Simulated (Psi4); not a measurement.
# C3H4 (propyne): wB97X-V/def2-SVPD

What is the vertical ionisation energy of C3H4 (propyne) at wB97X-V/def2-SVPD? 

Program for the calculation: Psi4 1.11.

4 further runs of the same task are left out: 2 that didn't finish, 2 set aside as unsound or not needed.

**What was measured.**

From NIST CCCBDB, for the gas: dipole moment 0.78 D.

The runs below are set against these values where they give the same quantity.

**1. The structure to begin with**

The species is C3H4 (7 atoms), meant as a singlet with charge 0. SMILES: `C#CC`. The coordinates come from a PBE0-D4/def2-TZVP relaxation.

Bond lengths: C1–C2 1.200 Å, C2–C3 1.449 Å, C1–H4 1.064 Å, C3–H5 1.093 Å, C3–H6 1.093 Å, C3–H7 1.093 Å. Angles: C1–C2–C3 180.0°, C2–C1–H4 180.0°, C2–C3–H5 110.9°, C2–C3–H6 110.9°, C2–C3–H7 110.9°, H5–C3–H6 108.0°, H5–C3–H7 108.0°, H6–C3–H7 108.0°.

**2. A single-point energy at wB97X-V/def2-SVPD**

job.inp reads:

```
memory 1600 mb

molecule {
  0 1
  C     -1.347190    -0.669570    -0.791960
  C     -0.396330    -0.196990    -0.233110
  C      0.752130     0.373790     0.442180
  H     -2.190260    -1.088470    -1.287720
  H      1.261230     1.096880    -0.199350
  H      0.449670     0.887820     1.357540
  H      1.470770    -0.403460     0.712420
  symmetry c1
}

set globals {
  basis                def2-SVPD
  puream               true
  e_convergence        1e-09
  d_convergence        1e-08
  scf_type             pk
  dft_radial_points    99
  dft_spherical_points 590
}

energy("wb97x-v")
```

The run is started by

```
$ psi4 -i job.inp -o job.out -n 1
```

job.out:

```text
[...]
  Running in c1 symmetry.
[...]
  Nuclear repulsion =   58.945343781628985
[...]
  Multiplicity = 1
[...]
  Nalpha       = 11
  Nbeta        = 11
[...]
    Number of basis functions: 92
[...]
   @RKS iter   1:  -116.42202492117514   -6.77792e-01   4.77664e-03 ADIIS/DIIS
[...]
   @RKS iter  10:  -116.53331500131091   -5.98277e-12   4.43817e-09 DIIS
[...]
    Orbital Energies [Eh]
    ---------------------
    Doubly Occupied:
       1A    -10.306070     2A    -10.287127     3A    -10.272820
       4A     -0.909050     5A     -0.823700     6A     -0.639548
       7A     -0.565853     8A     -0.545030     9A     -0.545030
      10A     -0.373382    11A     -0.373382
[...]
  @RKS Final Energy:  -116.53331500131091
   => Energetics <=
    Nuclear Repulsion Energy =             58.9453437816289849
    One-Electron Energy =                -271.7109338439435646
    Two-Electron Energy =                 108.1912333562614634
    DFT Exchange-Correlation Energy =     -12.0475577780926848
    Empirical Dispersion Energy =           0.0000000000000000
    VV10 Nonlocal Energy =                  0.0885994828348859
    Total Energy =                       -116.5333150013109105
[...]
 Multipole Moments:
 ------------------------------------------------------------------------------------
     Multipole            Electronic (a.u.)      Nuclear  (a.u.)        Total (a.u.)
 ------------------------------------------------------------------------------------
 L = 1.  Multiply by 2.5417464519 to convert [e a0] to [Debye]
 Dipole X            :         -1.7078624            1.9502263            0.2423639
 Dipole Y            :         -0.8488544            0.9693508            0.1204964
 Dipole Z            :         -1.0041508            1.1466301            0.1424793
 Magnitude           :                                                    0.3058758
[...]
```

It took 99 s on 1 thread of Intel Xeon at 2.70GHz, shared host; peak memory 0.93 GiB.

**3. The doublet cation, same level**

c3h4.xyz reads:

```xyz
7
C3H4
C     -1.347190    -0.669570    -0.791960
C     -0.396330    -0.196990    -0.233110
C      0.752130     0.373790     0.442180
H     -2.190260    -1.088470    -1.287720
H      1.261230     1.096880    -0.199350
H      0.449670     0.887820     1.357540
H      1.470770    -0.403460     0.712420
```

c3h4.py reads:

```python
import psi4

psi4.set_memory('1600 MB')
psi4.set_num_threads(1)
psi4.core.set_output_file('output.dat', False)

with open('c3h4.xyz') as f:
    atoms = ''.join(f.readlines()[2:])
mol = psi4.geometry('1 2\n' + atoms + 'symmetry c1')

options = {'basis': 'def2-SVPD', 'reference': 'uks', 'puream': True, 'e_convergence': 1e-09, 'd_convergence': 1e-08, 'scf_type': 'pk', 'dft_radial_points': 99, 'dft_spherical_points': 590, 'maxiter': 100}
psi4.set_options(options)

E = psi4.energy('wb97x-v', molecule=mol)
print('E =', round(E, 9))
```

The run is started by

```
$ python c3h4.py
```

output.dat:

```text
[...]
  Running in c1 symmetry.
[...]
  Nuclear repulsion =   58.945343781628985
[...]
  Multiplicity = 2
[...]
  Nalpha       = 11
  Nbeta        = 10
[...]
    Number of basis functions: 92
[...]
   @UKS iter   1:  -116.10677576816902   -3.62543e-01   2.90167e-03 DIIS/ADIIS
[...]
   @UKS iter  14:  -116.15205392240138   -2.16716e-11   9.22502e-09 DIIS
[...]
   @S^2 Observed:                7.520987519E-01
[...]
    Orbital Energies [Eh]
    ---------------------
    Alpha Occupied:
       1A    -10.638563     2A    -10.626008     3A    -10.546719
       4A     -1.233716     5A     -1.114225     6A     -0.935307
       7A     -0.838967     8A     -0.808221     9A     -0.791993
      10A     -0.705889    11A     -0.680277
    Alpha Virtual:
      12A     -0.166420    13A     -0.145187    14A     -0.093299
      15A     -0.051874    16A     -0.032846    17A      0.013431
      18A      0.017034    19A      0.033102    20A      0.035092
      21A      0.036067    22A      0.064538    23A      0.065754
      24A      0.071922    25A      0.131137    26A      0.131491
[...]
  @UKS Final Energy:  -116.15205392240138
   => Energetics <=
    Nuclear Repulsion Energy =             58.9453437816289849
    One-Electron Energy =                -265.2996298952077154
    Two-Electron Energy =                 102.0154072726550538
    DFT Exchange-Correlation Energy =     -11.8990389668221059
    Empirical Dispersion Energy =           0.0000000000000000
    VV10 Nonlocal Energy =                  0.0858638853443901
    Total Energy =                       -116.1520539224013788
[...]
 Multipole Moments:
 ------------------------------------------------------------------------------------
     Multipole            Electronic (a.u.)      Nuclear  (a.u.)        Total (a.u.)
 ------------------------------------------------------------------------------------
 L = 1.  Multiply by 2.5417464519 to convert [e a0] to [Debye]
 Dipole X            :         -2.2438381            1.9502263           -0.2936117
 Dipole Y            :         -1.0909524            0.9693508           -0.1216016
 Dipole Z            :         -1.2824257            1.1466301           -0.1357956
 Magnitude           :                                                    0.3455940
[...]
```

The script printed:

```text
E = -116.152053922
```

Wall time 2.5 min (1 thread of Intel Xeon at 2.70GHz, shared host); peak memory 0.93 GiB.

**4. Summary of results**

At wB97X-V/def2-SVPD:

| quantity | value |
| --- | --- |
| singlet C3H4: total energy | -116.53332 Eh |
| singlet C3H4: dipole moment | 0.78 D |
| singlet C3H4: HOMO energy | -10.16 eV |
| singlet C3H4: LUMO energy | 2.33 eV |
| singlet C3H4: HOMO–LUMO gap | 12.49 eV |
| doublet cation: total energy | -116.15205 Eh |
| doublet cation: HOMO energy (highest over α and β) | -18.23 eV |
| doublet cation: LUMO energy (lowest over α and β) | -10.61 eV |
| doublet cation: ⟨S²⟩ | 0.752 |
| vertical ionisation energy (to the doublet cation) | 10.375 eV |

Removing an electron at fixed nuclei costs 10.37 eV (239 kcal/mol). −ε(HOMO) before ionisation, 10.16 eV, is 0.21 eV below this ionisation energy. At wB97X-V/def2-SVPD: The measured dipole moment is 0.78 D (NIST CCCBDB); the computed value is within 0.01 D.
